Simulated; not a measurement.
# AlH2+ (triplet): wave-function methods side by side at distance Al1–H2 = 2.798 Å, cc-pVTZ

Aim: climb from Hartree-Fock through coupled cluster and multireference methods for AlH2+ (triplet) at one geometry and basis, and see what each rung misses.

Method: cc-pVTZ, core rule «outside noble gas», up to 5 orbitals frozen; program: unnamed code, Gaussian basis.

Plan: UHF; CCSD(T) on ROHF; CCSD(T) on UHF; BCCD(T) on ROHF; CISD; CCSDT(Q) on ROHF; CCSDT(Q) on UHF; CASSCF and MRCISD+Q, 4 electrons in 4 orbitals; CASSCF and NEVPT2, 4 electrons in 4 orbitals; CASSCF and MRCISD+Q, 4 electrons in 6 orbitals; CASSCF and NEVPT2, 4 electrons in 6 orbitals; Full CI.

19 further runs of the same task are left out: 4 for a known fault of the program, 9 that didn't finish, 6 set aside as unsound or not needed.

## 1. The system

The geometry derives from a PBE0/def2-TZVP stationary point (not a proven minimum). One bond is set to the value named and the two fragments are kept rigid.

3 atoms, charge 1, spin multiplicity 3.

Atoms are counted from 1 here; the program's logs count them from 0.

Bond lengths: Al1–H3 1.722 Å.

In the tables R marks a restricted open-shell determinant and U an unrestricted one; 'pair' is the active space of 4 electrons in 4 orbitals; 'valence' is the active space of 4 electrons in 6 orbitals; energies count from the table's Hartree-Fock row.

## 2. UHF

in.yaml

```yaml
crystal:
  periodic: [false, false, false]
  atoms:
    - {symbol: Al, position_ang: [0.000000, -0.019532, -0.133983]}
    - {symbol: H, position_ang: [0.000000, 1.441976, 2.251976]}
    - {symbol: H, position_ang: [0.000000, -0.919111, 1.334608]}
basis:
  gaussian: {orbitals: cc-pVTZ}
total_charge: 1
magnetization: {spin_polarized: true, initial_magnetization: 2}
hamiltonian: {xc: hf}
output: {orbitals: {seedname: orbitals}}
```

On the command line:

```console
$ dft run in.yaml --threads 1 --pin off --events-out ev --progress --plain --max-ram 2393MiB
```

What it wrote:

```text
Functional definition: HF
  name "HF"
  cite "Fock, Z. Phys. 61, 126 (1930) doi:10.1007/BF01340294"
  parent pbe
  exchange = exact_x
  correlation = 0
462 factors; their error is unknown
mean field evaluation 1: about -6603.0763 eV, gradient 6.8e0 eV
mean field evaluation 2: about -6603.7795 eV, gradient 2.7e0 eV
mean field evaluation 4: about -6603.9579 eV, gradient 2.2e-1 eV
mean field evaluation 8: about -6604.0516 eV, gradient 4.7e-4 eV
mean field -6604.05163467 eV, -242.6944211870 hartree, gradient 2.6e-5 eV, S^2 2.045358; 0 other end points of the search recorded, 0 dependent functions left out
reference -6604.05163467 eV, -242.6944211870 hartree; 8, 6 occupied and 54, 56 virtual orbitals, 462 factors
Total energy: -6604.05163467 eV, -242.6944211870 hartree
```

It took 0.3 s on 1 thread of Intel Xeon Platinum 8259CL at 2.50GHz, shared host.

From the report: ⟨S²⟩ of the determinant 2.045 (pure triplet: 2.00).

## 3. CCSD(T) on ROHF

in.yaml, as its differences from that of step 2:

```diff
@@ -9,4 +9,3 @@
 total_charge: 1
-magnetization: {spin_polarized: true, initial_magnetization: 2}
-hamiltonian: {xc: hf}
-output: {orbitals: {seedname: orbitals}}
+magnetization: {spin_polarized: false, initial_magnetization: 2}
+correlation: {method: ccsd_t, electrons: outside_noble_gas}
```

Launched as before.

What it wrote, cut to the lines that bear on the results:

```text
Functional definition: HF
  name "HF"
  cite "Fock, Z. Phys. 61, 126 (1930) doi:10.1007/BF01340294"
  parent pbe
[...]
362 factors; integrals over basis functions are off by at most 9.2e-4 eV
[...]
mean field -6603.86759580 eV, -242.6876578833 hartree, gradient 2.4e-6 eV, S^2 2.000000; 0 other end points of the search recorded, 0 dependent functions left out
[...]
5 core orbitals not correlated: weight in the atoms' cores, before any rotation towards them, 1.000 or more for the frozen orbitals, at most 0.000 for the correlated occupied ones
reference -6603.86759580 eV, -242.6876578833 hartree; 3, 1 occupied and 54, 56 virtual orbitals, 362 factors
second order -1.02098463 eV of doubles, -0.05853832 eV of singles
cycle   1  -1.30606132 eV  change   -2.2e-1 eV  update   5.3e-2
[...]
cycle  12  -1.48778821 eV  change    1.9e-6 eV  update   4.6e-6
perturbative correction -0.02892710 eV, -0.0010630515 hartree
Total energy: -6605.38431111 eV, -242.7433961431 hartree
```

Wall time 1.4 s (1 thread of Intel Xeon Platinum 8259CL at 2.50GHz, shared host).

From the report: correlation -1.5167 eV; T1 0.051; largest double amplitude 0.09.

## 4. CCSD(T) on UHF

in.yaml, as its differences from that of step 3:

```diff
@@ -9,3 +9,3 @@
 total_charge: 1
-magnetization: {spin_polarized: false, initial_magnetization: 2}
+magnetization: {spin_polarized: true, initial_magnetization: 2}
 correlation: {method: ccsd_t, electrons: outside_noble_gas}
```

The command is unchanged.

What it wrote, cut to the lines that bear on the results:

```text
Functional definition: HF
  name "HF"
  cite "Fock, Z. Phys. 61, 126 (1930) doi:10.1007/BF01340294"
  parent pbe
[...]
362 factors; integrals over basis functions are off by at most 9.2e-4 eV
[...]
mean field -6604.05179952 eV, -242.6944272453 hartree, gradient 6.2e-6 eV, S^2 2.045358; 0 other end points of the search recorded, 0 dependent functions left out
5 core orbitals not correlated: weight in the atoms' cores, before any rotation towards them, 1.000 or more for the frozen orbitals, at most 0.000 for the correlated occupied ones
reference -6604.05179952 eV, -242.6944272453 hartree; 3, 1 occupied and 54, 56 virtual orbitals, 362 factors
second order -0.92730942 eV of doubles, -0.00000000 eV of singles
cycle   1  -1.14096077 eV  change   -2.1e-1 eV  update   5.1e-2
[...]
cycle  12  -1.31502315 eV  change    3.7e-6 eV  update   3.5e-6
perturbative correction -0.01984049 eV, -0.0007291247 hartree
Total energy: -6605.38666316 eV, -242.7434825793 hartree
```

Run time: 1.1 s. Hardware: 1 thread of Intel Xeon Platinum 8259CL at 2.50GHz, shared host.

From the report: ⟨S²⟩ of the determinant 2.045 (pure triplet: 2.00); correlation -1.3349 eV; T1 0.024; largest double amplitude 0.08.

## 5. BCCD(T) on ROHF

in.yaml, as its differences from that of step 4:

```diff
@@ -9,3 +9,3 @@
 total_charge: 1
-magnetization: {spin_polarized: true, initial_magnetization: 2}
-correlation: {method: ccsd_t, electrons: outside_noble_gas}
+magnetization: {spin_polarized: false, initial_magnetization: 2}
+correlation: {method: bccd_t, electrons: outside_noble_gas}
```

Launched as before.

What it wrote, cut to the lines that bear on the results:

```text
Functional definition: HF
  name "HF"
  cite "Fock, Z. Phys. 61, 126 (1930) doi:10.1007/BF01340294"
  parent pbe
[...]
362 factors; integrals over basis functions are off by at most 9.2e-4 eV
[...]
mean field -6603.86759580 eV, -242.6876578833 hartree, gradient 2.4e-6 eV, S^2 2.000000; 0 other end points of the search recorded, 0 dependent functions left out
[...]
5 core orbitals not correlated: weight in the atoms' cores, before any rotation towards them, 1.000 or more for the frozen orbitals, at most 0.000 for the correlated occupied ones
reference -6603.86759580 eV, -242.6876578833 hartree; 3, 1 occupied and 54, 56 virtual orbitals, 362 factors
second order -1.02098463 eV of doubles, -0.05853832 eV of singles
cycle   1  -1.33004646 eV  change   -2.5e-1 eV  update   5.4e-2
[...]
cycle  13  -1.49452462 eV  change    2.6e-8 eV  update   2.6e-6
perturbative correction -0.02301013 eV, -0.0008456065 hartree
Total energy: -6605.38513054 eV, -242.7434262565 hartree
```

Wall time 1.8 s (1 thread of Intel Xeon Platinum 8259CL at 2.50GHz, shared host).

From the report: correlation -1.5175 eV; largest double amplitude 0.08.

## 6. CISD

in.yaml, as its differences from that of step 5:

```diff
@@ -10,2 +10,2 @@
 magnetization: {spin_polarized: false, initial_magnetization: 2}
-correlation: {method: bccd_t, electrons: outside_noble_gas}
+correlation: {active_space: {ras: {orbitals: [1, 2, 54], electrons: 4, max_holes: 2, max_particles: 2}, fixed_orbitals: true}}
```

Same command.

What it wrote:

```text
Functional definition: HF
  name "HF"
  cite "Fock, Z. Phys. 61, 126 (1930) doi:10.1007/BF01340294"
  parent pbe
  exchange = exact_x
  correlation = 0
362 factors; integrals over basis functions are off by at most 9.2e-4 eV
mean field evaluation 1: about -6603.0684 eV, gradient 6.4e0 eV
mean field evaluation 2: about -6603.0705 eV, gradient 6.4e0 eV
mean field evaluation 4: about -6603.8125 eV, gradient 1.0e0 eV
mean field evaluation 8: about -6603.8675 eV, gradient 8.0e-2 eV
mean field -6603.86759580 eV, -242.6876578833 hartree, gradient 2.4e-6 eV, S^2 2.000000; 0 other end points of the search recorded, 0 dependent functions left out
reference -6603.86759580 eV, -242.6876578833 hartree; 8, 6 occupied and 54, 56 virtual orbitals, 362 factors
state -6605.35192191 eV, -242.7422058620 hartree
Total energy: -6605.35192191 eV, -242.7422058620 hartree
```

Run time: 1.2 s. Hardware: 1 thread of Intel Xeon Platinum 8259CL at 2.50GHz, shared host.

From the report: 19,935 determinants.

## 7. CCSDT(Q) on ROHF

in.yaml, as its differences from that of step 6:

```diff
@@ -10,2 +10,2 @@
 magnetization: {spin_polarized: false, initial_magnetization: 2}
-correlation: {active_space: {ras: {orbitals: [1, 2, 54], electrons: 4, max_holes: 2, max_particles: 2}, fixed_orbitals: true}}
+correlation: {method: ccsdt_q, electrons: outside_noble_gas}
```

The command is unchanged.

What it wrote:

```text
Functional definition: HF
  name "HF"
  cite "Fock, Z. Phys. 61, 126 (1930) doi:10.1007/BF01340294"
  parent pbe
  exchange = exact_x
  correlation = 0
712 factors; integrals over basis functions are off by at most 2.1e-7 eV
mean field evaluation 1: about -6603.0682 eV, gradient 6.4e0 eV
mean field evaluation 2: about -6603.0704 eV, gradient 6.4e0 eV
mean field evaluation 4: about -6603.8125 eV, gradient 1.0e0 eV
mean field evaluation 8: about -6603.8675 eV, gradient 8.0e-2 eV
mean field evaluation 16: about -6603.8100 eV, gradient 1.0e0 eV
mean field -6603.86760471 eV, -242.6876582109 hartree, gradient 3.0e-6 eV, S^2 2.000000; 0 other end points of the search recorded, 0 dependent functions left out
mean field evaluation 32: about -6604.0518 eV, gradient 1.6e-4 eV
5 core orbitals not correlated: weight in the atoms' cores, before any rotation towards them, 1.000 or more for the frozen orbitals, at most 0.000 for the correlated occupied ones
reference -6603.86760471 eV, -242.6876582109 hartree; 3, 1 occupied and 54, 56 virtual orbitals, 712 factors
second order -1.02098957 eV of doubles, -0.05853885 eV of singles
cycle   1  -1.30605360 eV  change   -2.2e-1 eV  update   5.4e-2
cycle   2  -1.49075702 eV  change   -1.8e-1 eV  update   3.2e-2
cycle   3  -1.51165018 eV  change   -2.1e-2 eV  update   1.6e-2
cycle   4  -1.52661746 eV  change   -1.5e-2 eV  update   6.8e-3
cycle   5  -1.52672133 eV  change   -1.0e-4 eV  update   2.2e-3
cycle   6  -1.52550888 eV  change    1.2e-3 eV  update   7.4e-4
cycle   7  -1.52604928 eV  change   -5.4e-4 eV  update   4.0e-4
cycle   8  -1.52619240 eV  change   -1.4e-4 eV  update   2.5e-4
cycle   9  -1.52606759 eV  change    1.2e-4 eV  update   1.2e-4
cycle  10  -1.52614651 eV  change   -7.9e-5 eV  update   5.0e-5
cycle  11  -1.52613950 eV  change    7.0e-6 eV  update   2.1e-5
cycle  12  -1.52613860 eV  change    9.0e-7 eV  update   9.2e-6
cycle  13  -1.52613294 eV  change    5.7e-6 eV  update   4.8e-6
cycle  14  -1.52613214 eV  change    8.0e-7 eV  update   2.0e-6
cycle  15  -1.52613290 eV  change   -7.6e-7 eV  update   8.4e-7
cycle  16  -1.52613321 eV  change   -3.1e-7 eV  update   3.6e-7
perturbative correction -0.00010829 eV, -0.0000039795 hartree
Total energy: -6605.39384621 eV, -242.7437465514 hartree
```

Wall time 14 s (1 thread of Intel Xeon Platinum 8259CL at 2.50GHz, shared host); peak memory 0.35 GiB.

From the report: correlation -1.5262 eV; T1 0.053; largest double amplitude 0.09.

## 8. CCSDT(Q) on UHF

in.yaml, as its differences from that of step 7:

```diff
@@ -9,3 +9,3 @@
 total_charge: 1
-magnetization: {spin_polarized: false, initial_magnetization: 2}
+magnetization: {spin_polarized: true, initial_magnetization: 2}
 correlation: {method: ccsdt_q, electrons: outside_noble_gas}
```

Launched as before.

What it wrote:

```text
Functional definition: HF
  name "HF"
  cite "Fock, Z. Phys. 61, 126 (1930) doi:10.1007/BF01340294"
  parent pbe
  exchange = exact_x
  correlation = 0
712 factors; integrals over basis functions are off by at most 2.1e-7 eV
mean field evaluation 1: about -6603.1670 eV, gradient 6.8e0 eV
mean field evaluation 2: about -6603.1692 eV, gradient 6.8e0 eV
mean field evaluation 4: about -6604.0266 eV, gradient 9.9e-1 eV
mean field evaluation 8: about -6604.0518 eV, gradient 1.9e-3 eV
mean field evaluation 16: about -6604.0518 eV, gradient 8.7e-6 eV
mean field -6604.05180996 eV, -242.6944276291 hartree, gradient 8.7e-6 eV, S^2 2.045359; 0 other end points of the search recorded, 0 dependent functions left out
5 core orbitals not correlated: weight in the atoms' cores, before any rotation towards them, 1.000 or more for the frozen orbitals, at most 0.000 for the correlated occupied ones
reference -6604.05180996 eV, -242.6944276291 hartree; 3, 1 occupied and 54, 56 virtual orbitals, 712 factors
second order -0.92731259 eV of doubles, -0.00000000 eV of singles
cycle   1  -1.14095265 eV  change   -2.1e-1 eV  update   5.2e-2
cycle   2  -1.32401454 eV  change   -1.8e-1 eV  update   2.9e-2
cycle   3  -1.33699627 eV  change   -1.3e-2 eV  update   8.9e-3
cycle   4  -1.34214746 eV  change   -5.2e-3 eV  update   3.2e-3
cycle   5  -1.34319053 eV  change   -1.0e-3 eV  update   1.7e-3
cycle   6  -1.34271244 eV  change    4.8e-4 eV  update   8.2e-4
cycle   7  -1.34326013 eV  change   -5.5e-4 eV  update   4.1e-4
cycle   8  -1.34324865 eV  change    1.1e-5 eV  update   1.9e-4
cycle   9  -1.34313578 eV  change    1.1e-4 eV  update   9.8e-5
cycle  10  -1.34319765 eV  change   -6.2e-5 eV  update   5.1e-5
cycle  11  -1.34320331 eV  change   -5.7e-6 eV  update   2.2e-5
cycle  12  -1.34320180 eV  change    1.5e-6 eV  update   8.6e-6
cycle  13  -1.34319577 eV  change    6.0e-6 eV  update   3.7e-6
cycle  14  -1.34319555 eV  change    2.2e-7 eV  update   1.3e-6
cycle  15  -1.34319587 eV  change   -3.1e-7 eV  update   5.9e-7
cycle  16  -1.34319610 eV  change   -2.3e-7 eV  update   3.2e-7
perturbative correction -0.00009213 eV, -0.0000033856 hartree
Total energy: -6605.39509819 eV, -242.7437925609 hartree
```

It took 14 s on 1 thread of Intel Xeon Platinum 8259CL at 2.50GHz, shared host; peak memory 0.34 GiB.

From the report: ⟨S²⟩ of the determinant 2.045 (pure triplet: 2.00); correlation -1.3433 eV; T1 0.024; largest double amplitude 0.09.

(Continued in part 2 of 2.)
